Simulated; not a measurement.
Rock-salt LiBr, treated with r²SCANh (plane waves, PAW).

Settings: plane-wave cutoff 520 eV, 8×8×8 k mesh, Fermi–Dirac smearing 0.01 eV, scalar-relativistic PAW data made under PBE.

Cell (relaxed at this level):

```
CELL_PARAMETERS angstrom
      0.00000     2.73563     2.73563
      2.73563     0.00000     2.73563
      2.73563     2.73563     0.00000
ATOMIC_POSITIONS crystal
  Li 0.00000 0.00000 0.00000
  Br 0.50000 0.50000 0.50000
```

Problem. What does this level give for the bulk modulus B0, band gap, width of the whole s-p valence band and pressure derivative B′ of the bulk modulus?

Solution. 
- bulk modulus B0: 28.2 GPa
- band gap: 6.52 eV
- width of the whole s-p valence band: 14.38 eV
- pressure derivative B′ of the bulk modulus: 4.5

Measured, for comparison: band gap 7.6 eV (temperature not stated, no zero-point or thermal correction; as tabulated in Abedi et al. (2022), arXiv:2211.14644); bulk modulus 26.3 GPa (4 K, zero-point motion not removed; as tabulated in Doll and Stoll (1998), arXiv:cond-mat/9801031). Computed (rounded) less measured: bulk modulus +7 %.

Spin–orbit coupling is not included.

Computed values are for the static lattice.

The result took about 13 core-minutes (a rough figure).
